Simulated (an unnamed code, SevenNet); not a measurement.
**Zinc-blende AlSb, elastic constant C11**

Reference value: 87.7 GPa (measured, temperature not stated, no zero-point or thermal correction; as tabulated in Oses et al. (2018), arXiv:1811.08464).

| level (code) | value (GPa) | cell (Å³/atom) | difference (%) |
|---|---|---|---|
| SevenNet-0 | 69.1 | 30.23 | -21 |
| PBE (unnamed code) | 76.6 | 30.15 | -12.7 |
| PBE-D3(BJ) (unnamed code) | 81.2 | 29.06 | -7.4 |
| r²SCAN0 (unnamed code) | 93.1 | 28.98 | +6.2 |
| Hartree–Fock (unnamed code) | 101 | 30.44 | +15.2 |

The reference's temperature isn't stated, so close values are not ranked against it.

The measured value isn't corrected to a static lattice, so vibrations enter the comparison. A static lattice is as a rule stiffer than a warm one, by over a tenth in soft solids.  PBE-D3(BJ): the dispersion coefficients are held fixed in the derivatives. Each level is taken at its own relaxed cell. Cutoffs and k meshes differ between the levels. The unnamed code's density-functional and Hartree–Fock values are scalar-relativistic unless marked +SOC, with PAW data made under PBE.

Machine-learned potentials (SevenNet-0) are trained on DFT data: a solid inside that data is no test of them.

Differences are worked out from the printed values.

The unnamed code is a program for electronic structure.
